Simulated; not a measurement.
# H₂O₂ (triplet): correlated methods under varied settings, part 2 of 2

Gaussian basis; the settings change from run to run.

## 8. CCSD(T) on ROHF/cc-pVDZ

The input, in.yaml:

```yaml
crystal:
  periodic: [false, false, false]
  atoms:
    - {symbol: O, position_ang: [0.000000, -0.114833, 0.934723]}
    - {symbol: O, position_ang: [0.000000, 0.114833, -0.934723]}
    - {symbol: H, position_ang: [0.000000, 0.851694, 1.008223]}
    - {symbol: H, position_ang: [0.000000, -0.851694, -1.008223]}
basis:
  gaussian: {orbitals: cc-pVDZ, point_charges: [{charge: -1.00, position_ang: [4.520, 0.349, 0.103]}]}
magnetization: {spin_polarized: false, initial_magnetization: 2}
correlation: {method: ccsd_t, electrons: all}
```

Run with:

```bash
$ dft run in.yaml --threads 1 --pin off --events-out ev --progress --plain --max-ram 2393MiB
```

Log:

```text
Functional definition: HF
  name "HF"
  cite "Fock, Z. Phys. 61, 126 (1930) doi:10.1007/BF01340294"
  parent pbe
  exchange = exact_x
  correlation = 0
351 factors; integrals over basis functions are off by at most 1.4e-3 eV
mean field evaluation 1: about -4099.1138 eV, gradient 1.8e1 eV
mean field evaluation 2: about -4099.1770 eV, gradient 1.8e1 eV
mean field evaluation 4: about -4099.9144 eV, gradient 1.6e0 eV
mean field evaluation 8: about -4099.9211 eV, gradient 2.0e-1 eV
mean field evaluation 16: about -4102.0264 eV, gradient 1.8e-3 eV
mean field evaluation 32: about -4099.9216 eV, gradient 3.2e-2 eV
mean field evaluation 64: about -4101.9851 eV, gradient 3.4e-1 eV
mean field evaluation 96: about -4101.7125 eV, gradient 1.3e0 eV
mean field evaluation 128: about -4089.8441 eV, gradient 1.9e1 eV
mean field evaluation 160: about -4101.5123 eV, gradient 3.3e-1 eV
mean field evaluation 192: about -4100.4895 eV, gradient 1.4e-2 eV
mean field evaluation 224: about -4101.5117 eV, gradient 3.0e-1 eV
mean field evaluation 256: about -4098.4041 eV, gradient 7.8e0 eV
mean field evaluation 288: about -4100.4753 eV, gradient 7.6e-1 eV
mean field evaluation 320: about -4099.7900 eV, gradient 5.5e0 eV
mean field -4102.02639081 eV, -150.7466894090 hartree, gradient 8.6e-7 eV, S^2 2.000000; 11 other end points of the search recorded, 0 dependent functions left out
mean field evaluation 352: about -4102.3030 eV, gradient 3.5e-3 eV
mean field evaluation 384: about -4101.7351 eV, gradient 8.0e-1 eV
determinant -4102.02639081 eV, -150.7466894090 hartree, with singles and doubles -4111.77676885 eV, -151.1050091930 hartree
determinant -4102.02052541 eV, -150.7464738594 hartree, with singles and doubles -4111.76909027 eV, -151.1047270103 hartree
determinant -4101.51391899 eV, -150.7278564167 hartree, with singles and doubles -4110.85552208 eV, -151.0711539985 hartree
determinant -4100.48949729 eV, -150.6902096140 hartree, with singles and doubles -4109.80998667 eV, -151.0327312810 hartree
determinant -4099.92157661 eV, -150.6693389139 hartree, with singles and doubles -4111.76504311 eV, -151.1045782799 hartree
determinant -4102.02639081 eV, -150.7466894090 hartree, with singles and doubles -4111.86016356 eV, -151.1080738919 hartree
determinant -4102.02052541 eV, -150.7464738594 hartree, with singles and doubles -4111.85413686 eV, -151.1078524147 hartree
determinant -4099.92157661 eV, -150.6693389139 hartree, with singles and doubles -4111.76693402 eV, -151.1046477696 hartree
mean field evaluation 416: about -4099.9216 eV, gradient 7.6e-6 eV
reference -4099.92157661 eV, -150.6693389139 hartree; 10, 8 occupied and 28, 30 virtual orbitals, 351 factors
second order -11.68991513 eV of doubles, -0.39600162 eV of singles
cycle   1  -11.11035382 eV  change    -1.4e0 eV  update   7.0e-2
cycle   2  -11.72824964 eV  change   -6.2e-1 eV  update   3.7e-2
cycle   3  -11.82603001 eV  change   -9.8e-2 eV  update   1.7e-2
cycle   4  -11.84480478 eV  change   -1.9e-2 eV  update   6.6e-3
cycle   5  -11.84346654 eV  change    1.3e-3 eV  update   2.3e-3
cycle   6  -11.84530600 eV  change   -1.8e-3 eV  update   9.0e-4
cycle   7  -11.84542619 eV  change   -1.2e-4 eV  update   4.0e-4
cycle   8  -11.84520344 eV  change    2.2e-4 eV  update   1.9e-4
cycle   9  -11.84543898 eV  change   -2.4e-4 eV  update   1.0e-4
cycle  10  -11.84533716 eV  change    1.0e-4 eV  update   6.1e-5
cycle  11  -11.84531736 eV  change    2.0e-5 eV  update   4.9e-5
cycle  12  -11.84537366 eV  change   -5.6e-5 eV  update   4.2e-5
cycle  13  -11.84537083 eV  change    2.8e-6 eV  update   2.9e-5
cycle  14  -11.84533362 eV  change    3.7e-5 eV  update   1.3e-5
cycle  15  -11.84535049 eV  change   -1.7e-5 eV  update   6.0e-6
cycle  16  -11.84535455 eV  change   -4.1e-6 eV  update   3.2e-6
perturbative correction -0.49491768 eV, -0.0181878894 hartree
WARN: these amplitudes may be one of several solutions (largest doubles amplitude 0.25, level shift 10.32 eV)
Total energy: -4112.26184885 eV, -151.1228355539 hartree
```

It took 7 s on 1 thread of Arm Neoverse V2, shared host.

From the report: correlation -12.3403 eV; T1 0.016; largest double amplitude 0.25. The report flags that the cluster equations may have other roots.

## 9. CCSD/def2-SVP

in.yaml: that of step 8 with these lines changed.

```diff
@@ -8,4 +8,5 @@
 basis:
-  gaussian: {orbitals: cc-pVDZ, point_charges: [{charge: -1.00, position_ang: [4.520, 0.349, 0.103]}]}
+  gaussian: {orbitals: def2-SVP}
 magnetization: {spin_polarized: false, initial_magnetization: 2}
-correlation: {method: ccsd_t, electrons: all}
+hamiltonian: {xc: {name: PBE0}}
+correlation: {method: ccsd, electrons: outside_noble_gas, diis_vectors: 12}
```

Same command.

Log:

```text
Functional definition: PBE0
  name "PBE0"
  cite "Adamo & Barone, J. Chem. Phys. 110, 6158 (1999) doi:10.1063/1.478522"
  cite "Perdew, Burke & Ernzerhof, Phys. Rev. Lett. 77, 3865 (1996) doi:10.1103/PhysRevLett.77.3865"
  parent pbe
  parameter a = 0.25
  parameter kappa = 0.804
  parameter beta = 0.06672455060314922
  exchange = (1 - a)*pbe_x(kappa = kappa, mu = beta*pi^2/3) + a*exact_x
  correlation = pbe_c(beta = beta)
367 factors; integrals over basis functions are off by at most 1.1e-3 eV
mean field evaluation 1: about -4112.1910 eV, gradient 2.8e1 eV
mean field evaluation 2: about -4112.2968 eV, gradient 2.8e1 eV
mean field evaluation 4: about -4113.8172 eV, gradient 6.6e-1 eV
mean field evaluation 8: about -4113.8227 eV, gradient 7.9e-3 eV
mean field evaluation 16: about -4113.8227 eV, gradient 1.5e-6 eV
mean field evaluation 32: about -4113.7921 eV, gradient 1.9e0 eV
mean field -4113.82273440 eV, -151.1801970401 hartree, gradient 1.5e-6 eV, S^2 2.000000; 4 other end points of the search recorded, 0 dependent functions left out
mean field evaluation 64: about -4096.8643 eV, gradient 1.8e-1 eV
mean field evaluation 96: about -4098.5133 eV, gradient 1.3e0 eV
mean field evaluation 128: about -4098.5728 eV, gradient 1.2e-1 eV
mean field evaluation 160: about -4098.5622 eV, gradient 1.7e-1 eV
mean field evaluation 192: about -4098.4750 eV, gradient 8.7e-2 eV
2 core orbitals not correlated: weight in the atoms' cores, before any rotation towards them, 1.000 or more for the frozen orbitals, at most 0.000 for the correlated occupied ones
reference -4096.01920709 eV, -150.5259294789 hartree; 8, 6 occupied and 28, 30 virtual orbitals, 367 factors
second order -11.83792497 eV of doubles, -0.53050263 eV of singles
cycle   1  -11.16774588 eV  change    -1.4e0 eV  update   6.8e-2
cycle   2  -11.75632446 eV  change   -5.9e-1 eV  update   3.5e-2
cycle   3  -11.85095774 eV  change   -9.5e-2 eV  update   1.7e-2
cycle   4  -11.86917771 eV  change   -1.8e-2 eV  update   6.3e-3
cycle   5  -11.86680375 eV  change    2.4e-3 eV  update   2.0e-3
cycle   6  -11.86839603 eV  change   -1.6e-3 eV  update   7.7e-4
cycle   7  -11.86830340 eV  change    9.3e-5 eV  update   3.2e-4
cycle   8  -11.86817583 eV  change    1.3e-4 eV  update   1.5e-4
cycle   9  -11.86832152 eV  change   -1.5e-4 eV  update   6.8e-5
cycle  10  -11.86823881 eV  change    8.3e-5 eV  update   2.7e-5
cycle  11  -11.86827493 eV  change   -3.6e-5 eV  update   9.1e-6
cycle  12  -11.86826855 eV  change    6.4e-6 eV  update   3.6e-6
cycle  13  -11.86826784 eV  change    7.1e-7 eV  update   1.5e-6
WARN: these amplitudes may be one of several solutions (largest doubles amplitude 0.25, level shift 10.78 eV)
Total energy: -4107.88747493 eV, -150.9620802776 hartree
```

Wall time 3.3 s (1 thread of Arm Neoverse V2, shared host).

From the report: correlation -11.8683 eV; T1 0.015; largest double amplitude 0.25. The orbitals are Kohn-Sham ones, so correlation energy and T1 don't compare with those on Hartree-Fock orbitals. The report flags that the cluster equations may have other roots.

## 10. CCSDTQ on UHF/STO-3G

The input, in.yaml:

```yaml
crystal:
  periodic: [false, false, false]
  atoms:
    - {symbol: O, position_ang: [0.000000, -0.114833, 0.934723]}
    - {symbol: O, position_ang: [0.000000, 0.114833, -0.934723]}
    - {symbol: H, position_ang: [0.000000, 0.851694, 1.008223]}
    - {symbol: H, position_ang: [0.000000, -0.851694, -1.008223]}
basis:
  gaussian: {orbitals: STO-3G}
magnetization: {spin_polarized: true, initial_magnetization: 2}
correlation: {method: ccsdtq, electrons: outside_noble_gas, diis_vectors: 12}
```

Launched as before.

Log:

```text
Functional definition: HF
  name "HF"
  cite "Fock, Z. Phys. 61, 126 (1930) doi:10.1007/BF01340294"
  parent pbe
  exchange = exact_x
  correlation = 0
184 factors; integrals over basis functions are off by at most 5.4e-8 eV
mean field evaluation 1: about -4042.5058 eV, gradient 8.9e0 eV
mean field evaluation 2: about -4042.6320 eV, gradient 9.0e0 eV
mean field evaluation 4: about -4043.3418 eV, gradient 3.3e-1 eV
mean field evaluation 8: about -4043.3429 eV, gradient 1.4e-2 eV
mean field evaluation 16: about -4045.0227 eV, gradient 5.4e0 eV
mean field evaluation 32: about -4043.3429 eV, gradient 6.6e-3 eV
mean field evaluation 64: about -4045.9547 eV, gradient 9.4e-7 eV
mean field evaluation 96: about -4045.0911 eV, gradient 5.2e-1 eV
mean field evaluation 128: about -4045.9555 eV, gradient 3.3e-3 eV
mean field evaluation 160: about -4045.9547 eV, gradient 3.4e-2 eV
mean field evaluation 192: about -4045.0111 eV, gradient 6.8e-4 eV
mean field evaluation 224: about -4041.8678 eV, gradient 2.9e-2 eV
mean field evaluation 256: about -4045.8520 eV, gradient 1.4e0 eV
mean field evaluation 288: about -4038.6043 eV, gradient 5.0e0 eV
mean field -4046.37847962 eV, -148.7016663923 hartree, gradient 2.0e-6 eV, S^2 2.007094; 16 other end points of the search recorded, 0 dependent functions left out
determinant -4046.37847962 eV, -148.7016663923 hartree, with singles and doubles -4047.86554127 eV, -148.7563149000 hartree
determinant -4046.23942652 eV, -148.6965562851 hartree, with singles and doubles -4047.76840667 eV, -148.7527452692 hartree
determinant -4045.95469848 eV, -148.6860927224 hartree, with singles and doubles -4047.30876764 eV, -148.7358538463 hartree
determinant -4045.01105574 eV, -148.6514144914 hartree, with singles and doubles -4046.35936882 eV, -148.7009640834 hartree
determinant -4043.34294911 eV, -148.5901127034 hartree, with singles and doubles -4048.03409681 eV, -148.7625092015 hartree
determinant -4046.37847962 eV, -148.7016663923 hartree, with singles and doubles -4048.14531236 eV, -148.7665962979 hartree
determinant -4046.23942652 eV, -148.6965562851 hartree, with singles and doubles -4048.14892531 eV, -148.7667290711 hartree
determinant -4045.95469848 eV, -148.6860927224 hartree, with singles and doubles -4047.30995254 eV, -148.7358973905 hartree
determinant -4045.01105574 eV, -148.6514144914 hartree, with singles and doubles -4046.35717624 eV, -148.7008835075 hartree
determinant -4043.34294911 eV, -148.5901127034 hartree, with singles and doubles -4048.12122830 eV, -148.7657112248 hartree
2 core orbitals not correlated: weight in the atoms' cores, before any rotation towards them, 1.000 or more for the frozen orbitals, at most 0.000 for the correlated occupied ones
reference -4046.37847962 eV, -148.7016663923 hartree; 8, 6 occupied and 2, 4 virtual orbitals, 184 factors
second order -0.95134829 eV of doubles, -0.00000000 eV of singles
cycle   1  -1.25461149 eV  change   -3.0e-1 eV  update   4.4e-2
cycle   2  -1.44729518 eV  change   -1.9e-1 eV  update   2.2e-2
cycle   3  -1.45971037 eV  change   -1.2e-2 eV  update   1.2e-2
cycle   4  -1.47483616 eV  change   -1.5e-2 eV  update   1.1e-2
cycle   5  -1.48697341 eV  change   -1.2e-2 eV  update   1.1e-2
cycle   6  -1.50604446 eV  change   -1.9e-2 eV  update   1.1e-2
cycle   7  -1.65422780 eV  change   -1.5e-1 eV  update   1.1e-2
cycle   8  -1.84248278 eV  change   -1.9e-1 eV  update   8.6e-3
cycle   9  -1.74650249 eV  change    9.6e-2 eV  update   6.8e-3
cycle  10  -1.78077358 eV  change   -3.4e-2 eV  update   4.6e-3
cycle  11  -1.81770772 eV  change   -3.7e-2 eV  update   2.0e-3
cycle  12  -1.80053582 eV  change    1.7e-2 eV  update   1.0e-3
cycle  13  -1.80230356 eV  change   -1.8e-3 eV  update   1.2e-3
cycle  14  -1.81292002 eV  change   -1.1e-2 eV  update   7.2e-4
cycle  15  -1.81182234 eV  change    1.1e-3 eV  update   2.3e-4
cycle  16  -1.81179276 eV  change    3.0e-5 eV  update   1.6e-4
cycle  17  -1.81265937 eV  change   -8.7e-4 eV  update   6.7e-5
cycle  18  -1.81249045 eV  change    1.7e-4 eV  update   3.8e-5
cycle  19  -1.81230799 eV  change    1.8e-4 eV  update   1.9e-5
cycle  20  -1.81233530 eV  change   -2.7e-5 eV  update   7.8e-6
cycle  21  -1.81233757 eV  change   -2.3e-6 eV  update   3.7e-6
cycle  22  -1.81234094 eV  change   -3.4e-6 eV  update   1.6e-6
cycle  23  -1.81234001 eV  change    9.3e-7 eV  update   1.0e-6
cycle  24  -1.81234127 eV  change   -1.3e-6 eV  update   5.5e-7
cycle  25  -1.81234097 eV  change    2.9e-7 eV  update   3.1e-7
WARN: these amplitudes may be one of several solutions (largest doubles amplitude 0.75, level shift 0.00 eV)
Total energy: -4048.19082060 eV, -148.7682686946 hartree
```

Wall time 13 s (1 thread of Arm Neoverse V2, shared host).

From the report: ⟨S²⟩ of the determinant 2.007 (pure triplet: 2.00); correlation -1.8123 eV; T1 0.088; largest double amplitude 0.75. The report flags that the cluster equations may have other roots.

## 11. The runs in one table

 † marks a result that the program doubts.

```tsv
level	correlated	functions	energy (eV)	time
CASCI(10,7)/STO-3G		12	-4046.9750	0.06 s
HF/cc-pVDZ		38	-4102.3242	0.66 s
MP2 on ROHF/6-31G †	outside noble gas	22	-4105.7724	0.42 s
NEVPT2(2,3)/cc-pVDZ (relativity set) †	outside noble gas	38	-4113.4843	1.8 s
CASCI(8,5)/6-31G (lowest root of an average) †		22	-4100.9345	0.33 s
CCSDT(Q) on ROHF/STO-3G †	outside noble gas	12	-4048.1848	11 s
CCSD(T) on ROHF/cc-pVDZ (beside a point charge) †	all	38	-4112.2618	7 s
CCSD/def2-SVP (on PBE0 orbitals) †	outside noble gas	38	-4107.8875	3.3 s
CCSDTQ on UHF/STO-3G †	outside noble gas	12	-4048.1908	13 s
```

## 12. Summary of results

This closing draws on all 2 parts.

```
quantity                         value
    runs                             9
quickest    CASCI(10,7)/STO-3G, 0.06 s
 slowest  CCSDTQ on UHF/STO-3G †, 13 s
```

**Reading.** Total energies in different bases, with other cores or another treatment of relativity can't be set against each other. CCSDTQ on UHF/STO-3G † took 217 times as long as CASCI(10,7)/STO-3G; the jobs differ in more than the method.
